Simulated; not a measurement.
# BH₂+ (singlet): correlated methods under varied settings at angle H2–B1–H3 = 125.6°

What do other methods and options give for BH₂+ (singlet) at this geometry, and how long do they take?

Program: an electronic-structure code, Gaussian basis. Level of theory: the settings change from run to run. These are calculated values, not measurements.

7 further runs of the same task are left out: 1 for a known fault of the program, 4 that didn't finish, 2 set aside as unsound or not needed.

**1. What is computed**

The geometry derives from a PBE0/def2-TZVP stationary point (not a proven minimum). One angle is set to the value named; bond lengths are kept.

3 atoms, charge 1, spin multiplicity 1.

Atoms are counted from 1 here; the program's logs count them from 0.

Bond lengths: B1–H2 1.179 Å, B1–H3 1.179 Å. Angles: H2–B1–H3 125.6°.

Coordinates:

```
B    -0.08471    0.00000    0.00000
H     0.45429    0.00000   -1.04878
H     0.45429    0.00000    1.04878
```

**2. CISD/cc-pVTZ**

File in.yaml:

```yaml
crystal:
  periodic: [false, false, false]
  atoms:
    - {symbol: B, position_ang: [-0.084710, 0.000000, 0.000000]}
    - {symbol: H, position_ang: [0.454291, 0.000000, -1.048783]}
    - {symbol: H, position_ang: [0.454291, 0.000000, 1.048783]}
basis:
  gaussian: {orbitals: cc-pVTZ}
total_charge: 1
hamiltonian: {pseudopotentials: {relativity: scalar}}
correlation: {active_space: {ras: {orbitals: [3, 0, 55], electrons: 6, max_holes: 2, max_particles: 2}, fixed_orbitals: true}}
output: {forces: true}
```

Started as:

```sh
$ dft run in.yaml --threads 1 --pin off --events-out ev --progress --plain --max-ram 2393MiB
```

What it wrote:

```text
Functional definition: HF
  name "HF"
  cite "Fock, Z. Phys. 61, 126 (1930) doi:10.1007/BF01340294"
  parent pbe
  exchange = exact_x
  correlation = 0
325 factors; integrals over basis functions are off by at most 7.4e-4 eV
mean field evaluation 1: about -692.0462 eV, gradient 9.5e0 eV
mean field evaluation 2: about -692.0445 eV, gradient 9.5e0 eV
mean field evaluation 4: about -692.4009 eV, gradient 3.9e-1 eV
mean field evaluation 8: about -692.4020 eV, gradient 1.0e-4 eV
mean field -692.40199202 eV, -25.4453038797 hartree, gradient 2.8e-6 eV, S^2 0.000000; 0 other end points of the search recorded, 0 dependent functions left out
reference -692.40199202 eV, -25.4453038797 hartree; 3, 3 occupied and 55, 55 virtual orbitals, 325 factors
state -695.04962212 eV, -25.5426024912 hartree
the calculation of the forces begins
Total energy: -695.04962212 eV, -25.5426024912 hartree
Relativity: scalar
Atom 0 at    -0.084710     0.000000     0.000000 Å, force     3.359299    -0.000000    -0.000000 eV/Å
Atom 1 at     0.454291     0.000000    -1.048783 Å, force    -1.679649     0.000000    -0.826130 eV/Å
Atom 2 at     0.454291     0.000000     1.048783 Å, force    -1.679649     0.000000     0.826130 eV/Å
Dipole moment:    -0.205673     0.000000    -0.000000 e Å
```

Run time: 12 s. Hardware: 1 thread of Intel Xeon at 2.50GHz, shared host; peak memory 0.37 GiB.

From the report: 10,220 determinants.

**3. MP2 on UHF/def2-SVP**

File in.yaml:

```yaml
crystal:
  periodic: [false, false, false]
  atoms:
    - {symbol: B, position_ang: [-0.084710, 0.000000, 0.000000]}
    - {symbol: H, position_ang: [0.454291, 0.000000, -1.048783]}
    - {symbol: H, position_ang: [0.454291, 0.000000, 1.048783]}
basis:
  gaussian: {orbitals: def2-SVP}
total_charge: 1
magnetization: {spin_polarized: true, initial_magnetization: 0}
hamiltonian: {pseudopotentials: {relativity: scalar}}
correlation: {method: mp2, electrons: all}
```

Same command.

What it wrote:

```text
Functional definition: HF
  name "HF"
  cite "Fock, Z. Phys. 61, 126 (1930) doi:10.1007/BF01340294"
  parent pbe
  exchange = exact_x
  correlation = 0
250 factors; integrals over basis functions are off by at most 7.8e-4 eV
mean field evaluation 1: about -691.2275 eV, gradient 6.1e0 eV
mean field evaluation 2: about -691.2271 eV, gradient 6.1e0 eV
mean field evaluation 4: about -691.5673 eV, gradient 2.4e-1 eV
mean field evaluation 8: about -691.5682 eV, gradient 6.1e-7 eV
mean field -691.56820755 eV, -25.4146628657 hartree, gradient 7.3e-6 eV, S^2 0.000000; 0 other end points of the search recorded, 0 dependent functions left out
reference -691.56820755 eV, -25.4146628657 hartree; 3, 3 occupied and 21, 21 virtual orbitals, 250 factors
second order -1.61834247 eV of doubles, -0.00000000 eV of singles
Total energy: -693.18655002 eV, -25.4741358544 hartree
Relativity: scalar
```

Run time: 0.47 s. Hardware: 1 thread of Intel Xeon at 2.50GHz, shared host.

From the report: ⟨S²⟩ of the determinant 0.000 (pure singlet: 0.00).

**4. FCI/6-31G***

File in.yaml:

```yaml
crystal:
  periodic: [false, false, false]
  atoms:
    - {symbol: B, position_ang: [-0.084710, 0.000000, 0.000000]}
    - {symbol: H, position_ang: [0.454291, 0.000000, -1.048783]}
    - {symbol: H, position_ang: [0.454291, 0.000000, 1.048783]}
basis:
  gaussian: {orbitals: "6-31G*", fitting: {mean_field: def2-universal-jkfit}}
total_charge: 1
correlation: {method: fci, electrons: outside_noble_gas}
scf: {lower_state_search: off}
```

The command is unchanged.

What it wrote, shortened:

```text
Functional definition: HF
  name "HF"
  cite "Fock, Z. Phys. 61, 126 (1930) doi:10.1007/BF01340294"
  parent pbe
[...]
111 factors; integrals over basis functions are off by at most 6.4e-2 eV
[...]
mean field -692.00158696 eV, -25.4305892651 hartree, gradient 1.9e-6 eV, S^2 0.000000; 0 other end points of the search recorded, 0 dependent functions left out
1 core orbitals not correlated: weight in the atoms' cores, before any rotation towards them, 1.000 or more for the frozen orbitals, at most 0.000 for the correlated occupied ones
reference -692.00158696 eV, -25.4305892651 hartree; 2, 2 occupied and 16, 16 virtual orbitals, 111 factors
state -693.83354723 eV, -25.4979125633 hartree
Total energy: -693.83354723 eV, -25.4979125633 hartree
Checks for a lower state left out: stability, starts, cluster_reference, orbital_swaps, neighbouring_geometries, increment
```

Run time: 1.3 s. Hardware: 1 thread of Intel Xeon at 2.50GHz, shared host.

From the report: 6,305 determinants, symmetry A1.

**5. CASCI(4,5)/def2-mTZVP**

File in.yaml:

```yaml
crystal:
  periodic: [false, false, false]
  atoms:
    - {symbol: B, position_ang: [-0.084710, 0.000000, 0.000000]}
    - {symbol: H, position_ang: [0.454291, 0.000000, -1.048783]}
    - {symbol: H, position_ang: [0.454291, 0.000000, 1.048783]}
basis:
  gaussian: {orbitals: def2-mTZVP}
total_charge: 1
correlation: {active_space: {window: {electrons: 4, orbitals: 5}, fixed_orbitals: true}}
scf: {lower_state_search: off}
output: {forces: true}
```

Same command.

What it wrote, shortened:

```text
Functional definition: HF
  name "HF"
  cite "Fock, Z. Phys. 61, 126 (1930) doi:10.1007/BF01340294"
  parent pbe
[...]
247 factors; integrals over basis functions are off by at most 9.9e-4 eV
[...]
mean field -692.10556115 eV, -25.4344102462 hartree, gradient 2.7e-6 eV, S^2 0.000000; 0 other end points of the search recorded, 0 dependent functions left out
reference -692.10556115 eV, -25.4344102462 hartree; 3, 3 occupied and 22, 22 virtual orbitals, 247 factors
state -692.29378689 eV, -25.4413274145 hartree
[...]
Total energy: -692.29378689 eV, -25.4413274145 hartree
Atom 0 at    -0.084710     0.000000     0.000000 Å, force     3.739207     0.000000    -0.000000 eV/Å
Atom 1 at     0.454291     0.000000    -1.048783 Å, force    -1.869604    -0.000000    -0.803584 eV/Å
Atom 2 at     0.454291     0.000000     1.048783 Å, force    -1.869604    -0.000000     0.803584 eV/Å
Dipole moment:    -0.202531    -0.000000     0.000000 e Å
Checks for a lower state left out: starts, cluster_reference, orbital_swaps, neighbouring_geometries, increment
```

It took 0.53 s on 1 thread of Intel Xeon at 2.50GHz, shared host.

From the report: 28 determinants; active occupations 2.00, 1.99, 0.01, 0.01, 0.00.

**6. CCSDT on UHF/6-31G**

File in.yaml:

```yaml
crystal:
  periodic: [false, false, false]
  atoms:
    - {symbol: B, position_ang: [-0.084710, 0.000000, 0.000000]}
    - {symbol: H, position_ang: [0.454291, 0.000000, -1.048783]}
    - {symbol: H, position_ang: [0.454291, 0.000000, 1.048783]}
basis:
  gaussian: {orbitals: 6-31G}
total_charge: 1
magnetization: {spin_polarized: true, initial_magnetization: 0}
correlation: {method: ccsdt, electrons: valence}
output: {forces: true}
```

Same command.

What it wrote, shortened:

```text
Functional definition: HF
  name "HF"
  cite "Fock, Z. Phys. 61, 126 (1930) doi:10.1007/BF01340294"
  parent pbe
[...]
285 factors; integrals over basis functions are off by at most 1.1e-7 eV
[...]
mean field -691.72988490 eV, -25.4206043988 hartree, gradient 8.6e-6 eV, S^2 0.000000; 1 other end points of the search recorded, 0 dependent functions left out
1 core orbitals not correlated: weight in the atoms' cores, before any rotation towards them, 1.000 or more for the frozen orbitals, at most 0.000 for the correlated occupied ones
reference -691.72988490 eV, -25.4206043988 hartree; 2, 2 occupied and 10, 10 virtual orbitals, 285 factors
second order -1.01002302 eV of doubles, -0.00000000 eV of singles
cycle   1  -1.27771032 eV  change   -2.7e-1 eV  update   4.1e-2
[...]
cycle  11  -1.43037924 eV  change    2.0e-7 eV  update   1.7e-7
[...]
Total energy: -693.16026414 eV, -25.4731698662 hartree
Atom 0 at    -0.084710     0.000000     0.000000 Å, force     2.866217    -0.000000     0.000000 eV/Å
Atom 1 at     0.454291     0.000000    -1.048783 Å, force    -1.433109     0.000000    -1.308526 eV/Å
Atom 2 at     0.454291     0.000000     1.048783 Å, force    -1.433109    -0.000000     1.308526 eV/Å
Dipole moment:    -0.189557    -0.000000     0.000000 e Å
```

Wall time 1.7 s (1 thread of Intel Xeon at 2.50GHz, shared host).

From the report: ⟨S²⟩ of the determinant 0.000 (pure singlet: 0.00); correlation -1.4304 eV; T1 0.012; largest double amplitude 0.07.

**7. MRCISD+Q(relaxed)(4,8)/cc-pVDZ**

File in.yaml:

```yaml
crystal:
  periodic: [false, false, false]
  atoms:
    - {symbol: B, position_ang: [-0.084710, 0.000000, 0.000000]}
    - {symbol: H, position_ang: [0.454291, 0.000000, -1.048783]}
    - {symbol: H, position_ang: [0.454291, 0.000000, 1.048783]}
basis:
  gaussian: {orbitals: cc-pVDZ, point_charges: [{charge: -1.00, position_ang: [3.507, -0.838, 0.953]}]}
total_charge: 1
correlation: {method: fic_mrcisd_q_relaxed, electrons: valence, active_space: {window: {electrons: 4, orbitals: 8}, states: [{multiplicity: 1, weights: [1, 1, 1]}, {multiplicity: 3, weights: [1]}]}}
accuracy: high
```

Launched as before.

What it wrote, shortened:

```text
Functional definition: HF
  name "HF"
  cite "Fock, Z. Phys. 61, 126 (1930) doi:10.1007/BF01340294"
  parent pbe
[...]
466 factors; integrals over basis functions are off by at most 2.1e-9 eV
[...]
mean field -695.80595952 eV, -25.5703973780 hartree, gradient 1.2e-8 eV, S^2 0.000000; 0 other end points of the search recorded, 0 dependent functions left out
reference -695.80595952 eV, -25.5703973780 hartree; 3, 3 occupied and 21, 21 virtual orbitals, 466 factors
state -697.23178406 eV, -25.6227954635 hartree
state -692.02320371 eV, -25.4313836660 hartree
state -690.90543883 eV, -25.3903065645 hartree
contracted CI cycle   1: correlation -0.00000000 eV, -0.0000000000 hartree, residual 6.83e0 eV
contracted CI cycle   2: correlation -0.64159250 eV, -0.0235780895 hartree, residual 1.53e0 eV
contracted CI cycle   3: correlation -0.67469944 eV, -0.0247947470 hartree, residual 5.08e-1 eV
[...]
contracted CI cycle   7: correlation -0.62299056 eV, -0.0228944809 hartree, residual 1.41e-2 eV
contracted CI cycle   8: correlation -0.62299452 eV, -0.0228946265 hartree, residual 5.79e-3 eV
contracted CI cycle   9: correlation -0.62299517 eV, -0.0228946503 hartree, residual 2.16e-3 eV
contracted CI cycle  10: correlation -0.62299526 eV, -0.0228946536 hartree, residual 8.21e-4 eV
contracted CI cycle  11: correlation -0.62299528 eV, -0.0228946541 hartree, residual 3.48e-4 eV
contracted CI cycle  12: correlation -0.62299528 eV, -0.0228946542 hartree, residual 1.78e-4 eV
contracted CI cycle  13: correlation -0.62299528 eV, -0.0228946542 hartree, residual 8.40e-5 eV
contracted CI cycle  14: correlation -0.62299528 eV, -0.0228946542 hartree, residual 4.49e-5 eV
contracted CI cycle  15: correlation -0.62299528 eV, -0.0228946542 hartree, residual 2.74e-5 eV
state -693.12039705 eV, -25.4717047776 hartree; corrected -693.75182134 eV, -25.4949091925 hartree
Total energy: -693.99011290 eV, -25.5036662457 hartree
```

Run time: 27 s. Hardware: 1 thread of Intel Xeon at 2.50GHz, shared host; peak memory 0.28 GiB.

From the report: 784 determinants; active occupations (of the averaged states) 1.94, 1.24, 0.52, 0.26, 0.02, 0.01, 0.00, 0.00.

**8. All runs side by side**

```csv
level,correlated,functions,energy (eV),time
CISD/cc-pVTZ (relativity set),all,58,-695.0496,12 s
MP2 on UHF/def2-SVP (relativity set),all,24,-693.1866,0.47 s
FCI/6-31G*,outside noble gas,19,-693.8335,1.3 s
"CASCI(4,5)/def2-mTZVP",,25,-692.2938,0.53 s
CCSDT on UHF/6-31G,valence,13,-693.1603,1.7 s
"MRCISD+Q(relaxed)(4,8)/cc-pVDZ (mean of several states, beside a point charge)",valence,24,-693.9901,27 s
```

**9. Summary of results**

```
quantity                                                                                 value
    runs                                                                                     6
quickest                                          MP2 on UHF/def2-SVP (relativity set), 0.47 s
 slowest  MRCISD+Q(relaxed)(4,8)/cc-pVDZ (mean of several states, beside a point charge), 27 s
```

**Reading.** Total energies in different bases, with other cores or another treatment of relativity can't be set against each other. MRCISD+Q(relaxed)(4,8)/cc-pVDZ (mean of several states, beside a point charge) took 57 times as long as MP2 on UHF/def2-SVP (relativity set); the jobs differ in more than the method.
